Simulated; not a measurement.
# AlH4 (doublet): correlated methods under varied settings at distance H2–H3 = 0.698 Å

What do other methods and options give for AlH4 (doublet) at this geometry, and how long do they take?

Program: an electronic-structure code, Gaussian basis. Level of theory: the settings change from run to run. These are calculated values, not measurements.

27 further runs of the same task are left out: 8 for a known fault of the program, 4 for a mislabelled method, 10 that didn't finish, 5 set aside as unsound or not needed.

## (1) The system

The geometry derives from a PBE0/def2-TZVP stationary point (not a proven minimum). One bond is set to the value named and the two fragments are kept rigid.

5 atoms, charge 0, spin multiplicity 2.

Atoms are counted from 1 here; the program's logs count them from 0.

Bond lengths: Al1–H4 1.595 Å, Al1–H5 1.595 Å, H2–H3 0.698 Å. Angles: H4–Al1–H5 120.0°.

## (2) CASSCF(1,3)/STO-3G

in.yaml reads:

```yaml
crystal:
  periodic: [false, false, false]
  atoms:
    - {symbol: Al, position_ang: [-0.062089, 0.000116, -0.132854]}
    - {symbol: H, position_ang: [0.446500, 0.001771, 1.985686]}
    - {symbol: H, position_ang: [-0.250918, -0.007981, 1.958927]}
    - {symbol: H, position_ang: [0.731079, 1.383279, -0.188883]}
    - {symbol: H, position_ang: [0.735390, -1.380160, -0.199376]}
basis:
  gaussian: {orbitals: STO-3G}
magnetization: {spin_polarized: false, initial_magnetization: 1}
correlation: {active_space: {window: {electrons: 1, orbitals: 3}}}
output: {forces: true}
```

The run is started by

```sh
> dft run in.yaml --threads 1 --pin off --events-out ev --progress --plain --max-ram 2393MiB
```

The program printed:

```text
Functional definition: HF
  name "HF"
  cite "Fock, Z. Phys. 61, 126 (1930) doi:10.1007/BF01340294"
  parent pbe
  exchange = exact_x
  correlation = 0
142 factors; integrals over basis functions are off by at most 4.1e-5 eV
mean field evaluation 1: about -6561.7308 eV, gradient 9.6e0 eV
mean field evaluation 2: about -6561.7406 eV, gradient 9.5e0 eV
mean field evaluation 4: about -6562.7236 eV, gradient 6.7e-1 eV
mean field evaluation 8: about -6562.7307 eV, gradient 1.0e-4 eV
mean field -6562.73067884 eV, -241.1759040688 hartree, gradient 1.4e-6 eV, S^2 0.750000; 0 other end points of the search recorded, 0 dependent functions left out
reference -6562.73067884 eV, -241.1759040688 hartree; 9, 8 occupied and 4, 5 virtual orbitals, 142 factors
state -6562.73067884 eV, -241.1759040688 hartree
the calculation of the forces begins
Total energy: -6562.73067884 eV, -241.1759040688 hartree
Atom 0 at    -0.062089     0.000116    -0.132854 Å, force     1.288808     0.005149    -1.143074 eV/Å
Atom 1 at     0.446500     0.001771     1.985686 Å, force     1.305073     0.015968     0.553478 eV/Å
Atom 2 at    -0.250918    -0.007981     1.958927 Å, force    -1.189850    -0.018710     0.394687 eV/Å
Atom 3 at     0.731079     1.383279    -0.188883 Å, force    -0.698859    -2.031034     0.088602 eV/Å
Atom 4 at     0.735390    -1.380160    -0.199376 Å, force    -0.705172     2.028627     0.106306 eV/Å
Dipole moment:    -0.332729    -0.000814     0.135713 e Å
```

It took 0.12 s on 1 thread of Arm Neoverse V1, shared host.

From the report: 3 determinants; active occupations 1.00, 0.00, 0.00. With so small a space the active step adds no correlation: the energy is the mean field's.

## (3) NEVPT4(SD)(3,2)/6-31G

in.yaml: that of step 2 with these lines changed.

```diff
@@ -9,5 +9,4 @@
 basis:
-  gaussian: {orbitals: STO-3G}
+  gaussian: {orbitals: 6-31G}
 magnetization: {spin_polarized: false, initial_magnetization: 1}
-correlation: {active_space: {window: {electrons: 1, orbitals: 3}}}
-output: {forces: true}
+correlation: {method: fic_nevpt4_sd, electrons: outside_noble_gas, active_space: {window: {electrons: 3, orbitals: 2}}}
```

Same command.

The program printed:

```text
Functional definition: HF
  name "HF"
  cite "Fock, Z. Phys. 61, 126 (1930) doi:10.1007/BF01340294"
  parent pbe
  exchange = exact_x
  correlation = 0
266 factors; integrals over basis functions are off by at most 1.2e-3 eV
mean field evaluation 1: about -6641.8058 eV, gradient 8.8e0 eV
mean field evaluation 2: about -6641.8075 eV, gradient 8.8e0 eV
mean field evaluation 4: about -6642.4726 eV, gradient 2.5e-1 eV
mean field evaluation 8: about -6642.4736 eV, gradient 1.2e-3 eV
mean field -6642.47357055 eV, -244.1064012874 hartree, gradient 6.1e-6 eV, S^2 0.750000; 0 other end points of the search recorded, 0 dependent functions left out
reference -6642.47357055 eV, -244.1064012874 hartree; 9, 8 occupied and 12, 13 virtual orbitals, 266 factors
state -6642.47357055 eV, -244.1064012874 hartree
state -6642.47357055 eV, -244.1064012874 hartree; corrected -6644.28868669 eV, -244.1731055751 hartree
WARN: 1 active orbitals are nearly empty or full. The corrections depend on them more than the energy does, and are more stable in an active space without them
Total energy: -6644.28868669 eV, -244.1731055751 hartree
```

It took 0.3 s on 1 thread of Arm Neoverse V1, shared host.

From the report: 2 determinants; active occupations 2.00, 1.00. The report marks this result as in doubt.

## (4) CASCI(3,3)/6-31G

in.yaml: that of step 3 with these lines changed.

```diff
@@ -11,2 +11,3 @@
 magnetization: {spin_polarized: false, initial_magnetization: 1}
-correlation: {method: fic_nevpt4_sd, electrons: outside_noble_gas, active_space: {window: {electrons: 3, orbitals: 2}}}
+correlation: {active_space: {window: {electrons: 3, orbitals: 3}, fixed_orbitals: true, states: [{multiplicity: 2, weights: [0.5, 0.5, 1]}, {multiplicity: 4, weights: [1]}]}}
+output: {forces: true}
```

Launched as before.

The program printed:

```text
Functional definition: HF
  name "HF"
  cite "Fock, Z. Phys. 61, 126 (1930) doi:10.1007/BF01340294"
  parent pbe
  exchange = exact_x
  correlation = 0
465 factors; integrals over basis functions are off by at most 8.1e-8 eV
mean field evaluation 1: about -6641.8055 eV, gradient 8.8e0 eV
mean field evaluation 2: about -6641.8075 eV, gradient 8.8e0 eV
mean field evaluation 4: about -6642.4727 eV, gradient 2.5e-1 eV
mean field evaluation 8: about -6642.4737 eV, gradient 1.2e-3 eV
mean field -6642.47365280 eV, -244.1064043100 hartree, gradient 6.4e-6 eV, S^2 0.750000; 0 other end points of the search recorded, 0 dependent functions left out
reference -6642.47365280 eV, -244.1064043100 hartree; 9, 8 occupied and 12, 13 virtual orbitals, 465 factors
state -6642.47818933 eV, -244.1065710244 hartree
state -6638.74254093 eV, -243.9692884780 hartree
state -6636.46346889 eV, -243.8855341251 hartree
state -6635.85240427 eV, -243.8630779147 hartree
the calculation of the forces begins
Total energy: -6637.64207943 eV, -243.9288472637 hartree
Atom 0 at    -0.062089     0.000116    -0.132854 Å, force    -2.655500    -0.001533    -1.985917 eV/Å
Atom 1 at     0.446500     0.001771     1.985686 Å, force     1.705709     0.017372     1.004163 eV/Å
Atom 2 at    -0.250918    -0.007981     1.958927 Å, force    -1.322899    -0.018898     0.593798 eV/Å
Atom 3 at     0.731079     1.383279    -0.188883 Å, force     1.134590     0.667475     0.196388 eV/Å
Atom 4 at     0.735390    -1.380160    -0.199376 Å, force     1.138100    -0.664417     0.191568 eV/Å
Dipole moment:     0.288775    -0.000784     0.428681 e Å
```

Wall time 0.33 s (1 thread of Arm Neoverse V1, shared host).

From the report: 9 determinants; active occupations (of the averaged states) 1.33, 1.15, 0.51.

## (5) MRCISD+Q(relaxed)(1,6)/6-31G

in.yaml: that of step 4 with these lines changed.

```diff
@@ -11,3 +11,2 @@
 magnetization: {spin_polarized: false, initial_magnetization: 1}
-correlation: {active_space: {window: {electrons: 3, orbitals: 3}, fixed_orbitals: true, states: [{multiplicity: 2, weights: [0.5, 0.5, 1]}, {multiplicity: 4, weights: [1]}]}}
-output: {forces: true}
+correlation: {method: fic_mrcisd_q_relaxed, electrons: all, active_space: {window: {electrons: 1, orbitals: 6}}}
```

Launched as before.

The program printed:

```text
Functional definition: HF
  name "HF"
  cite "Fock, Z. Phys. 61, 126 (1930) doi:10.1007/BF01340294"
  parent pbe
  exchange = exact_x
  correlation = 0
266 factors; integrals over basis functions are off by at most 1.2e-3 eV
mean field evaluation 1: about -6641.8058 eV, gradient 8.8e0 eV
mean field evaluation 2: about -6641.8075 eV, gradient 8.8e0 eV
mean field evaluation 4: about -6642.4726 eV, gradient 2.5e-1 eV
mean field evaluation 8: about -6642.4736 eV, gradient 1.2e-3 eV
mean field -6642.47357055 eV, -244.1064012874 hartree, gradient 6.1e-6 eV, S^2 0.750000; 0 other end points of the search recorded, 0 dependent functions left out
reference -6642.47357055 eV, -244.1064012874 hartree; 9, 8 occupied and 12, 13 virtual orbitals, 266 factors
state -6642.47357055 eV, -244.1064012874 hartree
contracted CI cycle   1: correlation 0.00000000 eV, 0.0000000000 hartree, residual 1.01e1 eV
contracted CI cycle   2: correlation -1.82933314 eV, -0.0672267530 hartree, residual 2.11e0 eV
contracted CI cycle   3: correlation -1.89808322 eV, -0.0697532719 hartree, residual 6.59e-1 eV
contracted CI cycle   4: correlation -1.90368111 eV, -0.0699589903 hartree, residual 1.15e-1 eV
contracted CI cycle   5: correlation -1.90404403 eV, -0.0699723277 hartree, residual 4.01e-2 eV
contracted CI cycle   6: correlation -1.90408806 eV, -0.0699739454 hartree, residual 1.55e-2 eV
contracted CI cycle   7: correlation -1.90409317 eV, -0.0699741335 hartree, residual 3.89e-3 eV
contracted CI cycle   8: correlation -1.90409353 eV, -0.0699741467 hartree, residual 1.20e-3 eV
state -6642.47357055 eV, -244.1064012874 hartree; corrected -6644.47371471 eV, -244.1799052294 hartree
WARN: 5 active orbitals are nearly empty or full. The corrections depend on them more than the energy does, and are more stable in an active space without them
Total energy: -6644.47371471 eV, -244.1799052294 hartree
```

Run time: 0.6 s. Hardware: 1 thread of Arm Neoverse V1, shared host.

From the report: 6 determinants; active occupations 1.00, 0.00, 0.00, 0.00, 0.00, 0.00. The report marks this result as in doubt.

## (6) CISD/6-31++G**

in.yaml: that of step 5 with these lines changed.

```diff
@@ -9,4 +9,5 @@
 basis:
-  gaussian: {orbitals: 6-31G}
+  gaussian: {orbitals: "6-31++G**"}
 magnetization: {spin_polarized: false, initial_magnetization: 1}
-correlation: {method: fic_mrcisd_q_relaxed, electrons: all, active_space: {window: {electrons: 1, orbitals: 6}}}
+correlation: {active_space: {ras: {orbitals: [3, 1, 38], electrons: 7, max_holes: 2, max_particles: 2}, fixed_orbitals: true}}
+scf: {lower_state_search: full}
```

Launched as before.

The program printed:

```text
Functional definition: HF
  name "HF"
  cite "Fock, Z. Phys. 61, 126 (1930) doi:10.1007/BF01340294"
  parent pbe
  exchange = exact_x
  correlation = 0
407 factors; integrals over basis functions are off by at most 1.0e-3 eV
mean field evaluation 1: about -6642.4039 eV, gradient 9.6e0 eV
mean field evaluation 2: about -6642.4183 eV, gradient 9.6e0 eV
mean field evaluation 4: about -6643.3233 eV, gradient 3.9e-1 eV
mean field evaluation 8: about -6643.3253 eV, gradient 1.8e-4 eV
mean field evaluation 16: about -6641.7647 eV, gradient 1.3e1 eV
mean field evaluation 32: about -6643.3189 eV, gradient 6.5e-1 eV
mean field -6643.32531748 eV, -244.1377024097 hartree, gradient 3.6e-6 eV, S^2 0.750000; 3 other end points of the search recorded, 0 dependent functions left out
reference -6643.32531748 eV, -244.1377024097 hartree; 9, 8 occupied and 38, 39 virtual orbitals, 407 factors
state -6646.11133121 eV, -244.2400865259 hartree
Total energy: -6646.11133121 eV, -244.2400865259 hartree
```

Run time: 1.1 s. Hardware: 1 thread of Arm Neoverse V1, shared host.

From the report: 35,154 determinants.

## (7) CCSDT on UHF/def2-mTZVP

in.yaml reads:

```yaml
crystal:
  periodic: [false, false, false]
  atoms:
    - {symbol: Al, position_ang: [-0.062089, 0.000116, -0.132854]}
    - {symbol: H, position_ang: [0.446500, 0.001771, 1.985686]}
    - {symbol: H, position_ang: [-0.250918, -0.007981, 1.958927]}
    - {symbol: H, position_ang: [0.731079, 1.383279, -0.188883]}
    - {symbol: H, position_ang: [0.735390, -1.380160, -0.199376]}
basis:
  gaussian: {orbitals: def2-mTZVP}
magnetization: {spin_polarized: true, initial_magnetization: 1}
correlation: {method: ccsdt, electrons: outside_noble_gas, diis_vectors: 4}
scf: {lower_state_search: off}
output: {forces: true}
```

Launched as before.

The program printed:

```text
Functional definition: HF
  name "HF"
  cite "Fock, Z. Phys. 61, 126 (1930) doi:10.1007/BF01340294"
  parent pbe
  exchange = exact_x
  correlation = 0
these checks for a lower state are left out or cut short: starts, cluster_reference, orbital_swaps, neighbouring_geometries, increment
595 factors; integrals over basis functions are off by at most 2.5e-7 eV
mean field evaluation 1: about -6642.3975 eV, gradient 7.6e0 eV
mean field evaluation 2: about -6642.6282 eV, gradient 8.0e0 eV
mean field evaluation 4: about -6643.5277 eV, gradient 6.3e-1 eV
mean field evaluation 8: about -6643.5438 eV, gradient 2.8e-1 eV
mean field -6643.54639776 eV, -244.1458269602 hartree, gradient 2.2e-6 eV, S^2 0.751595; 0 other end points of the search recorded, 0 dependent functions left out
5 core orbitals not correlated: weight in the atoms' cores, before any rotation towards them, 1.000 or more for the frozen orbitals, at most 0.000 for the correlated occupied ones
reference -6643.54639776 eV, -244.1458269602 hartree; 4, 3 occupied and 25, 26 virtual orbitals, 595 factors
second order -1.57145263 eV of doubles, -0.00000000 eV of singles
cycle   1  -1.95688681 eV  change   -3.9e-1 eV  update   5.5e-2
cycle   2  -2.18861601 eV  change   -2.3e-1 eV  update   2.5e-2
cycle   3  -2.19976074 eV  change   -1.1e-2 eV  update   7.3e-3
cycle   4  -2.20187833 eV  change   -2.1e-3 eV  update   2.5e-3
cycle   5  -2.20146318 eV  change    4.2e-4 eV  update   9.3e-4
cycle   6  -2.20140661 eV  change    5.7e-5 eV  update   3.3e-4
cycle   7  -2.20150257 eV  change   -9.6e-5 eV  update   1.3e-4
cycle   8  -2.20154039 eV  change   -3.8e-5 eV  update   5.1e-5
cycle   9  -2.20155944 eV  change   -1.9e-5 eV  update   2.0e-5
cycle  10  -2.20155709 eV  change    2.3e-6 eV  update   9.3e-6
cycle  11  -2.20155429 eV  change    2.8e-6 eV  update   4.4e-6
cycle  12  -2.20155156 eV  change    2.7e-6 eV  update   2.2e-6
cycle  13  -2.20155101 eV  change    5.5e-7 eV  update   1.1e-6
cycle  14  -2.20155110 eV  change   -8.4e-8 eV  update   5.8e-7
the calculation of the forces begins
mean field evaluation 16: about -6643.5464 eV, gradient 2.2e-6 eV
Total energy: -6645.74794886 eV, -244.2267324708 hartree
Atom 0 at    -0.062089     0.000116    -0.132854 Å, force    -0.106343     0.001518    -0.353473 eV/Å
Atom 1 at     0.446500     0.001771     1.985686 Å, force     2.293041     0.030952     0.223225 eV/Å
Atom 2 at    -0.250918    -0.007981     1.958927 Å, force    -2.271267    -0.032955     0.117258 eV/Å
Atom 3 at     0.731079     1.383279    -0.188883 Å, force     0.042161     0.089543     0.005810 eV/Å
Atom 4 at     0.735390    -1.380160    -0.199376 Å, force     0.042408    -0.089058     0.007180 eV/Å
Dipole moment:    -0.109542    -0.000781     0.217789 e Å
Checks for a lower state left out: starts, cluster_reference, orbital_swaps, neighbouring_geometries, increment
```

Run time: 12 s. Hardware: 1 thread of Arm Neoverse V1, shared host; peak memory 0.25 GiB.

From the report: ⟨S²⟩ of the determinant 0.752 (pure doublet: 0.75); correlation -2.2016 eV; T1 0.014; largest double amplitude 0.05.

## (8) HF/6-31++G**

in.yaml: that of step 7 with these lines changed.

```diff
@@ -9,6 +9,6 @@
 basis:
-  gaussian: {orbitals: def2-mTZVP}
+  gaussian: {orbitals: "6-31++G**"}
 magnetization: {spin_polarized: true, initial_magnetization: 1}
-correlation: {method: ccsdt, electrons: outside_noble_gas, diis_vectors: 4}
-scf: {lower_state_search: off}
-output: {forces: true}
+hamiltonian: {xc: hf}
+accuracy: high
+output: {orbitals: {seedname: orbitals}}
```

Same command.

The program printed:

```text
Functional definition: HF
  name "HF"
  cite "Fock, Z. Phys. 61, 126 (1930) doi:10.1007/BF01340294"
  parent pbe
  exchange = exact_x
  correlation = 0
925 factors; integrals over basis functions are off by at most 3.6e-9 eV
mean field evaluation 1: about -6642.3890 eV, gradient 7.6e0 eV
mean field evaluation 2: about -6642.4122 eV, gradient 7.6e0 eV
mean field evaluation 4: about -6643.3300 eV, gradient 6.7e-1 eV
mean field evaluation 8: about -6643.3440 eV, gradient 3.5e-3 eV
mean field -6643.34398925 eV, -244.1383885847 hartree, gradient 3.0e-8 eV, S^2 0.751986; 0 other end points of the search recorded, 0 dependent functions left out
reference -6643.34398925 eV, -244.1383885847 hartree; 9, 8 occupied and 38, 39 virtual orbitals, 925 factors
Total energy: -6643.34398925 eV, -244.1383885847 hartree
```

Wall time 0.51 s (1 thread of Arm Neoverse V1, shared host).

From the report: ⟨S²⟩ of the determinant 0.752 (pure doublet: 0.75).

## (9) NEVPT4(SD)(5,8)/6-31G

in.yaml: that of step 8 with these lines changed.

```diff
@@ -9,6 +9,4 @@
 basis:
-  gaussian: {orbitals: "6-31++G**"}
-magnetization: {spin_polarized: true, initial_magnetization: 1}
-hamiltonian: {xc: hf}
-accuracy: high
-output: {orbitals: {seedname: orbitals}}
+  gaussian: {orbitals: 6-31G}
+magnetization: {spin_polarized: false, initial_magnetization: 1}
+correlation: {method: fic_nevpt4_sd, electrons: outside_noble_gas, active_space: {window: {electrons: 5, orbitals: 8}}}
```

Launched as before.

The program printed:

```text
Functional definition: HF
  name "HF"
  cite "Fock, Z. Phys. 61, 126 (1930) doi:10.1007/BF01340294"
  parent pbe
  exchange = exact_x
  correlation = 0
266 factors; integrals over basis functions are off by at most 1.2e-3 eV
mean field evaluation 1: about -6641.8058 eV, gradient 8.8e0 eV
mean field evaluation 2: about -6641.8075 eV, gradient 8.8e0 eV
mean field evaluation 4: about -6642.4726 eV, gradient 2.5e-1 eV
mean field evaluation 8: about -6642.4736 eV, gradient 1.2e-3 eV
mean field -6642.47357055 eV, -244.1064012874 hartree, gradient 6.1e-6 eV, S^2 0.750000; 0 other end points of the search recorded, 0 dependent functions left out
reference -6642.47357055 eV, -244.1064012874 hartree; 9, 8 occupied and 12, 13 virtual orbitals, 266 factors
state -6643.62524278 eV, -244.1487244611 hartree
state -6643.62524278 eV, -244.1487244611 hartree; corrected -6644.33028832 eV, -244.1746344070 hartree
state -6643.54845624 eV, -244.1459026079 hartree
state -6643.54845624 eV, -244.1459026079 hartree; corrected -6644.35364264 eV, -244.1754926625 hartree
state -6643.54845624 eV, -244.1459026079 hartree; corrected -6644.35364264 eV, -244.1754926625 hartree
WARN: the results are in doubt because another end's mean lies 0.077 eV lower, and its corrected mean 0.023 eV higher
Total energy: -6644.35364264 eV, -244.1754926625 hartree
In doubt: another end's mean lies 0.077 eV lower, and its corrected mean 0.023 eV higher
```

It took 10 s on 1 thread of Arm Neoverse V1, shared host; peak memory 0.26 GiB.

From the report: 1,568 determinants; active occupations 1.97, 1.97, 1.00, 0.03, 0.02, 0.01, 0.00, 0.00. The program marks this result as in doubt; its last lines say why.

## (10) CISD/STO-3G

in.yaml: that of step 9 with these lines changed.

```diff
@@ -9,4 +9,4 @@
 basis:
-  gaussian: {orbitals: 6-31G}
+  gaussian: {orbitals: STO-3G, fitting: {mean_field: def2-universal-jkfit}}
 magnetization: {spin_polarized: false, initial_magnetization: 1}
-correlation: {method: fic_nevpt4_sd, electrons: outside_noble_gas, active_space: {window: {electrons: 5, orbitals: 8}}}
+correlation: {active_space: {ras: {orbitals: [3, 1, 4], electrons: 7, max_holes: 2, max_particles: 2}, fixed_orbitals: true}}
```

The command is unchanged.

The program printed:

```text
Functional definition: HF
  name "HF"
  cite "Fock, Z. Phys. 61, 126 (1930) doi:10.1007/BF01340294"
  parent pbe
  exchange = exact_x
  correlation = 0
200 factors; integrals over basis functions are off by at most 7.0e-3 eV
mean field evaluation 1: about -6561.7456 eV, gradient 9.6e0 eV
mean field evaluation 2: about -6562.6213 eV, gradient 2.5e0 eV
mean field evaluation 4: about -6562.7393 eV, gradient 6.2e-2 eV
mean field -6562.73934380 eV, -241.1762225003 hartree, gradient 5.6e-7 eV, S^2 0.750000; 0 other end points of the search recorded, 0 dependent functions left out
reference -6562.73934380 eV, -241.1762225003 hartree; 9, 8 occupied and 4, 5 virtual orbitals, 200 factors
state -6564.24680938 eV, -241.2316208385 hartree
Total energy: -6564.24680938 eV, -241.2316208385 hartree
```

It took 0.09 s on 1 thread of Arm Neoverse V1, shared host.

From the report: 440 determinants.

## (11) The runs in one table

Where basis and cores are those of an earlier FCI/6-31G run (-6644.3834 eV), and the state is the same kind, the miss against it is given. † marks a result that the program doubts.

```
                                    level         correlated  functions  energy (eV)  from FCI (meV)    time
                       CASSCF(1,3)/STO-3G                            13   -6562.7307                  0.12 s
                  NEVPT4(SD)(3,2)/6-31G †  outside noble gas         21   -6644.2887            94.8   0.3 s
CASCI(3,3)/6-31G (mean of several states)                            21   -6637.6421                  0.33 s
           MRCISD+Q(relaxed)(1,6)/6-31G †                all         21   -6644.4737                   0.6 s
                           CISD/6-31++G**  outside noble gas         47   -6646.1113                   1.1 s
                  CCSDT on UHF/def2-mTZVP  outside noble gas         34   -6645.7479                    12 s
                             HF/6-31++G**                            47   -6643.3440                  0.51 s
                  NEVPT4(SD)(5,8)/6-31G †  outside noble gas         21   -6644.3536            29.8    10 s
                              CISD/STO-3G            valence         13   -6564.2468                  0.09 s
```

## (12) What came out

| quantity | value |
| --- | --- |
| runs | 9 |
| quickest | CISD/STO-3G, 0.09 s |
| slowest | CCSDT on UHF/def2-mTZVP, 12 s |

**Reading.** Total energies in different bases, with other cores or another treatment of relativity can't be set against each other. CCSDT on UHF/def2-mTZVP took 134 times as long as CISD/STO-3G; the jobs differ in more than the method. Among the correlated runs with a miss given, it spans +30 to +95 meV.
